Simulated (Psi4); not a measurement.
# NOF (nitrosyl fluoride): a chain of runs

Wanted: a geometry optimisation (singlet NOF, TPSS-D3(BJ)/6-31G*), then the energy (doublet NOF+, UTPSS-D3(BJ)/6-31G*), then a structure relaxation (doublet NOF+, UTPSS-D3(BJ)/6-31G*), then a single-point energy (singlet NOF, TPSS-D3(BJ)/6-31G*) of FNO. 

The calculation is run with Psi4 1.11.

**Measured values to compare with.**

NIST CCCBDB; in doubt, as an older value, an estimate or one at odds with other calculations quotes, for the gas: dipole moment 1.81 D.

How close the calculation comes is told below.

### Step 1. Starting point

NOF has 3 atoms, charge 0, and is taken as a singlet. SMILES: `O=NF`. All atoms were displaced at random from a relaxed shape. The run starts from this shape.

Bond lengths: O1–N2 1.149 Å, N2–F3 1.426 Å. Angles: O1–N2–F3 107.5°.

### Step 2. A structure relaxation at TPSS-D3(BJ)/6-31G(d) (density fitting, Cartesian functions) (run 1)

The input, calc.inp:

```
memory 1600 MB

molecule {
  0 1
  O      0.893616     0.241931     0.588484
  N      0.149947    -0.488424     0.105901
  F     -0.902934     0.286289    -0.463910
  symmetry c1
}


opt("tpss-d3bj/6-31G*")
```

Started as:

```
$ psi4 -i calc.inp -o calc.out -n 1
```

calc.out:

```text
[...]
  Running in c1 symmetry.
[...]
  Nuclear repulsion =   67.473567753175701
[...]
  Multiplicity = 1
[...]
  Nalpha       = 12
  Nbeta        = 12
[...]
    Number of basis functions: 45
[...]
   @DF-RKS iter   1:  -229.68175394545253   -2.19690e-01   9.12742e-03 ADIIS/DIIS
[...]
   @DF-RKS iter   8:  -229.74167962260782   -3.97904e-13   4.52742e-09 DIIS
[...]
  @DF-RKS Final Energy:  -229.74167962260782
   => Energetics <=
    Nuclear Repulsion Energy =             64.6929408537888548
    One-Electron Energy =                -444.8389192505748611
    Two-Electron Energy =                 176.2050994581692009
    DFT Exchange-Correlation Energy =     -25.7998841715832619
    Empirical Dispersion Energy =          -0.0009165124077422
    VV10 Nonlocal Energy =                  0.0000000000000000
    Total Energy =                       -229.7416796226078191
[...]
 Multipole Moments:
 ------------------------------------------------------------------------------------
     Multipole            Electronic (a.u.)      Nuclear  (a.u.)        Total (a.u.)
 ------------------------------------------------------------------------------------
 L = 1.  Multiply by 2.5417464519 to convert [e a0] to [Debye]
 Dipole X            :         -0.6300377            1.0376776            0.4076399
 Dipole Y            :          0.1028545           -0.2297740           -0.1269195
 Dipole Z            :          0.0000000            0.0000000            0.0000000
 Magnitude           :                                                    0.4269413
[...]
  -Total Gradient:
     Atom            X                  Y                   Z
    ------   -----------------  -----------------  -----------------
       1       -0.000089756860    -0.000048634009    -0.000000000000
       2       -0.000008293602     0.000030493717     0.000000000000
       3        0.000133708520    -0.000099265037    -0.000000000000
[...]
    Final optimized geometry and variables:
    Molecular point group: c1
    Full point group: Cs
    Geometry (in Angstrom), charge = 0, multiplicity = 1:
    O            1.117334010154     0.179862175343     0.000000000000
    N            0.209272375539    -0.539403229949     0.000000000000
    F           -1.094940373542     0.246148224629    -0.000000000000
    Psi4 run time: 0:00:45.94
[...]
```

Standard output:

```text
Optimizer: Optimization complete!
```

It took 48 s on 1 thread of Intel Xeon Platinum 8259CL at 2.50GHz (Skylake/Cascade Lake), shared host; peak memory 0.45 GiB.

Steps, from the record of the run:

| step | energy from the first frame kept (eV) | largest force (eV/Å) |
| --- | --- | --- |
| 0 | 0.0000 | 2.4331 |
| 1 | -0.0767 | 1.5830 |
| 2 | -0.1187 | 0.7410 |
| 3 | -0.1238 | 0.4017 |
| 4 | -0.1251 | 0.0581 |
| 5 | -0.1251 | 0.0086 |

After the run. Bond lengths: O1–N2 1.158 Å, N2–F3 1.523 Å. Angles: O1–N2–F3 110.6°.

### Step 3. The doublet cation: a single-point energy at UTPSS-D3(BJ)/6-31G(d) (density fitting, Cartesian functions) (run 2)

The input, fno.inp:

```
memory 1600 MB

molecule mol {
  1 2
  O
  N 1 1.158413
  F 2 1.522519 1 110.55627
}

set {
  reference uks
}

energy('tpss-d3bj/6-31G*')
```

Started as:

```
$ psi4 -i fno.inp -o fno.out -n 1
```

fno.out:

```text
[...]
  Running in cs symmetry.
[...]
  Nuclear repulsion =   64.692906528630800
[...]
  Multiplicity = 2
[...]
  Nalpha       = 12
  Nbeta        = 11
[...]
    Number of basis functions: 45
[...]
   @DF-UKS iter   1:  -229.24082607491488    1.06733e-01   8.07957e-03 DIIS/ADIIS
[...]
   @DF-UKS iter  11:  -229.27486551166828   -2.53038e-09   2.35135e-07 DIIS
[...]
   @S^2 Observed:                7.601380749E-01
[...]
    Orbital Energies [Eh]
    ---------------------
    Alpha Occupied:
       1Ap   -24.864862     2Ap   -19.493298     3Ap   -14.764052
       4Ap    -1.610073     5Ap    -1.483220     6Ap    -1.045943
       7Ap    -0.921987     1App   -0.876977     8Ap    -0.870701
       2App   -0.724656     9Ap    -0.717109    10Ap    -0.713345
    Alpha Virtual:
       3App   -0.543324    11Ap    -0.445237    12Ap    -0.080995
      13Ap     0.236397    14Ap     0.272249     4App    0.275495
      15Ap     0.308207    16Ap     0.444039    17Ap     0.503177
       5App    0.526915    18Ap     0.739252     6App    0.778995
      19Ap     0.837010    20Ap     0.912143     7App    1.021150
[...]
  @DF-UKS Final Energy:  -229.27486551166828
   => Energetics <=
    Nuclear Repulsion Energy =             64.6929065286308003
    One-Electron Energy =                -435.3489460826697268
    Two-Electron Energy =                 166.7049130963508219
    DFT Exchange-Correlation Energy =     -25.3228225415847028
    Empirical Dispersion Energy =          -0.0009165123955018
    VV10 Nonlocal Energy =                  0.0000000000000000
    Total Energy =                       -229.2748655116682812
  UHF NO Occupations:
  HONO-2 :    8 Ap 1.9996589
  HONO-1 :    9 Ap 1.9955085
[...]
 Multipole Moments:
 ------------------------------------------------------------------------------------
     Multipole            Electronic (a.u.)      Nuclear  (a.u.)        Total (a.u.)
 ------------------------------------------------------------------------------------
 L = 1.  Multiply by 2.5417464519 to convert [e a0] to [Debye]
 Dipole X            :          0.2728325           -0.8244176           -0.5515851
 Dipole Y            :         -0.4025911            0.6707513            0.2681602
 Dipole Z            :          0.0000000            0.0000000            0.0000000
 Magnitude           :                                                    0.6133156
[...]
```

Wall time 14 s (1 thread of Intel Xeon Platinum 8259CL at 2.50GHz (Skylake/Cascade Lake), shared host); peak memory 0.42 GiB.

### Step 4. The doublet cation: a structure relaxation at UTPSS-D3(BJ)/6-31G(d) (density fitting, Cartesian functions) (run 3)

The input, input.dat:

```
memory 1600 MB

molecule {
  1 2
  O      0.942992     0.229997     0.616736
  N      0.179663    -0.488220     0.123367
  F     -0.966406     0.296186    -0.500569
  symmetry c1
}

set {
  reference uks
}

optimize("tpss-d3(bj)/6-31G*")
```

Started as:

```
$ psi4 -n 1 input.dat output.dat
```

output.dat:

```text
[...]
  Running in c1 symmetry.
[...]
  Nuclear repulsion =   64.692924280674788
[...]
  Multiplicity = 2
[...]
  Nalpha       = 12
  Nbeta        = 11
[...]
    Number of basis functions: 45
[...]
   @DF-UKS iter   1:  -229.24082616690495    1.06734e-01   6.30460e-03 ADIIS/DIIS
[...]
   @DF-UKS iter  10:  -229.29087185441756   -2.55795e-13   2.76335e-09 DIIS
[...]
   @S^2 Observed:                7.541283868E-01
[...]
  @DF-UKS Final Energy:  -229.29087185441756
   => Energetics <=
    Nuclear Repulsion Energy =             67.6994062484463655
    One-Electron Energy =                -440.9323403033811246
    Two-Electron Energy =                 169.3393617318286601
    DFT Exchange-Correlation Energy =     -25.3963845024476171
    Empirical Dispersion Energy =          -0.0009150288638596
    VV10 Nonlocal Energy =                  0.0000000000000000
    Total Energy =                       -229.2908718544175599
  UHF NO Occupations:
  HONO-2 :   10  A 1.9995237
  HONO-1 :   11  A 1.9987096
[...]
 Multipole Moments:
 ------------------------------------------------------------------------------------
     Multipole            Electronic (a.u.)      Nuclear  (a.u.)        Total (a.u.)
 ------------------------------------------------------------------------------------
 L = 1.  Multiply by 2.5417464519 to convert [e a0] to [Debye]
 Dipole X            :         -0.7230898            1.0242582            0.3011684
 Dipole Y            :          0.0185589           -0.1712283           -0.1526694
 Dipole Z            :         -0.0000000           -0.0000000           -0.0000000
 Magnitude           :                                                    0.3376542
[...]
  -Total Gradient:
     Atom            X                  Y                   Z
    ------   -----------------  -----------------  -----------------
       1        0.000101352726    -0.000066212865    -0.000000000000
       2        0.000001066651    -0.000029435609    -0.000000000000
       3       -0.000012867954     0.000068048706     0.000000000000
[...]
    Final optimized geometry and variables:
    Molecular point group: c1
    Full point group: Cs
    Geometry (in Angstrom), charge = 1, multiplicity = 2:
    O            1.157731626125     0.125336210495    -0.000000000000
    N            0.143273814190    -0.391928072235     0.000000000000
    F           -1.080306179390     0.183355189616     0.000000000000
    Psi4 run time: 0:01:50.57
[...]
```

On the terminal:

```text
Optimizer: Optimization complete!
```

Run time: 1.9 min. Hardware: 1 thread of Intel Xeon Platinum 8259CL at 2.50GHz (Skylake/Cascade Lake), shared host; peak memory 0.45 GiB.

The path in brief:

| step | energy from the first frame kept (eV) | largest force (eV/Å) |
| --- | --- | --- |
| 0 | 0.0000 | 4.6225 |
| 1 | -0.3204 | 1.6946 |
| 2 | -0.3819 | 1.6503 |
| 3 | -0.4081 | 1.1506 |
| 4 | -0.2284 | 4.3085 |
| 5 | -0.4335 | 0.2213 |
| 6 | -0.4294 | 0.5252 |
| 7 | -0.4351 | 0.1239 |
| 8 | -0.4354 | 0.0751 |
| 9 | -0.4355 | 0.0374 |
| 10 | -0.4356 | 0.0062 |

After the run. Bond lengths: O1–N2 1.139 Å, N2–F3 1.352 Å. Angles: O1–N2–F3 127.8°.

### Step 5. A single-point energy at TPSS-D3(BJ)/6-31G(d) (density fitting, Cartesian functions) (run 4)

The input, calc.dat:

```
memory 1600 mb

molecule m {
  O
  N 1 R2
  F 2 R3 1 A3

  R2 = 1.138722
  R3 = 1.352072
  A3 = 127.80204
  symmetry c1
}

set globals {
  basis 6-31G*
}

e, wfn = energy("tpss-d3bj", return_wfn=True)
```

Started as:

```
$ psi4 -i calc.dat -o calc.out -n 1
```

calc.out:

```text
[...]
  Running in c1 symmetry.
[...]
  Nuclear repulsion =   67.699400939032415
[...]
  Multiplicity = 1
[...]
  Nalpha       = 12
  Nbeta        = 12
[...]
    Number of basis functions: 45
[...]
   @DF-RKS iter   1:  -229.65255656309529   -9.38045e-02   8.96243e-03 DIIS/ADIIS
[...]
   @DF-RKS iter   8:  -229.71001956838145   -4.40348e-08   9.34909e-07 DIIS
[...]
    Orbital Energies [Eh]
    ---------------------
    Doubly Occupied:
       1A    -24.471328     2A    -19.026488     3A    -14.321026
       4A     -1.229917     5A     -1.132116     6A     -0.654473
       7A     -0.531240     8A     -0.504944     9A     -0.483247
      10A     -0.379678    11A     -0.362178    12A     -0.238281
[...]
  @DF-RKS Final Energy:  -229.71001956838145
   => Energetics <=
    Nuclear Repulsion Energy =             67.6994009390324152
    One-Electron Energy =                -450.4391455174229577
    Two-Electron Energy =                 178.9131666807093382
    DFT Exchange-Correlation Energy =     -25.8825266418284770
    Empirical Dispersion Energy =          -0.0009150288717902
    VV10 Nonlocal Energy =                  0.0000000000000000
    Total Energy =                       -229.7100195683814547
[...]
 Multipole Moments:
 ------------------------------------------------------------------------------------
     Multipole            Electronic (a.u.)      Nuclear  (a.u.)        Total (a.u.)
 ------------------------------------------------------------------------------------
 L = 1.  Multiply by 2.5417464519 to convert [e a0] to [Debye]
 Dipole X            :          0.6998980           -0.6178126            0.0820855
 Dipole Y            :         -0.7364089            0.8347043            0.0982955
 Dipole Z            :         -0.0000000            0.0000000           -0.0000000
 Magnitude           :                                                    0.1280626
[...]
```

Wall time 9.6 s (1 thread of Intel Xeon Platinum 8259CL at 2.50GHz (Skylake/Cascade Lake), shared host); peak memory 0.42 GiB.

### Step 6. Summary of results

```
                                                               quantity          value
                     run 1, TPSS-D3(BJ)/6-31G*: total energy at the end  -229.74168 Eh
                               run 1, TPSS-D3(BJ)/6-31G*: dipole moment         1.09 D
                                 run 1, TPSS-D3(BJ)/6-31G*: HOMO energy       -7.90 eV
                                 run 1, TPSS-D3(BJ)/6-31G*: LUMO energy       -4.33 eV
                               run 1, TPSS-D3(BJ)/6-31G*: HOMO–LUMO gap        3.57 eV
                           run 1, TPSS-D3(BJ)/6-31G*: dispersion energy   -2.41 kJ/mol
                                    doublet cation, run 2: total energy  -229.27487 Eh
              doublet cation, run 2: HOMO energy (highest over α and β)      -18.96 eV
               doublet cation, run 2: LUMO energy (lowest over α and β)      -17.48 eV
                               doublet cation, run 2: dispersion energy   -2.41 kJ/mol
                                            doublet cation, run 2: ⟨S²⟩          0.760
                         doublet cation, run 3: total energy at the end  -229.29087 Eh
              doublet cation, run 3: HOMO energy (highest over α and β)      -18.31 eV
               doublet cation, run 3: LUMO energy (lowest over α and β)      -16.30 eV
                               doublet cation, run 3: dispersion energy   -2.40 kJ/mol
                                            doublet cation, run 3: ⟨S²⟩          0.754
                                run 4, TPSS-D3(BJ)/6-31G*: total energy  -229.71002 Eh
                               run 4, TPSS-D3(BJ)/6-31G*: dipole moment         0.33 D
                                 run 4, TPSS-D3(BJ)/6-31G*: HOMO energy       -6.48 eV
                                 run 4, TPSS-D3(BJ)/6-31G*: LUMO energy       -3.44 eV
                               run 4, TPSS-D3(BJ)/6-31G*: HOMO–LUMO gap        3.05 eV
                           run 4, TPSS-D3(BJ)/6-31G*: dispersion energy   -2.40 kJ/mol
adiabatic ionisation energy (to the doublet cation, no zero-point term)      12.267 eV
```

In words: The adiabatic ionisation energy (to the doublet cation, no zero-point term) is 12.27 eV (283 kcal/mol). The optimisation (run 1, TPSS-D3(BJ)/6-31G*) took 6 steps and changed the energy by -0.125 eV. At TPSS-D3(BJ)/6-31G*: The measured dipole moment is 1.81 D (NIST CCCBDB; in doubt, as an older value, an estimate or one at odds with other calculations); the computed value is 0.72 D (40 %) too low. The optimisation (doublet cation, run 3) took 11 steps and changed the energy by -0.436 eV.
